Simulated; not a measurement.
System: rock-salt SnTe (cubic form, which distorts at low temperature). Method: PBE-D3(BJ) (plane waves, PAW).

Settings: plane-wave cutoff 500 eV, 12×12×12 k mesh, Fermi–Dirac smearing 0.05 eV, scalar-relativistic PAW data made under PBE.

Cell (relaxed at this level):

Space group Fm-3m (No. 225); a = 6.310 Å, b = 6.310 Å, c = 6.310 Å, α = 90.00°, β = 90.00°, γ = 90.00°

| atom | site | symmetry | x | y | z |
|---|---|---|---|---|---|
| Sn | 4a | m-3m | 0.0000 | 0.0000 | 0.0000 |
| Te | 4b | m-3m | 0.5000 | 0.5000 | 0.5000 |
(The calculation used a cell of 2 atoms; values per cell refer to that cell.)

**Question.** Give the computed band gap.

**Answer.** 
band gap: 0.08 eV (read at the points of the k mesh, so the bands may come closer or touch between them; also under three smearing widths, so not firm)

Measured, for comparison: band gap 0.3 eV (4 K, zero-point motion not removed, bulk gap, ARPES or transport; rounded; as tabulated in Ando (2013), arXiv:1304.5693).

Note: a distance lies near a switch of the dispersion term, which can move the cell; symmetry holds this phase in the static calculation, where it need not be a minimum.

Spin–orbit coupling is not included; with these elements it can move the gap by several tenths of an eV or more.

Computed values are for the static lattice.

The result took roughly 19 core-seconds.
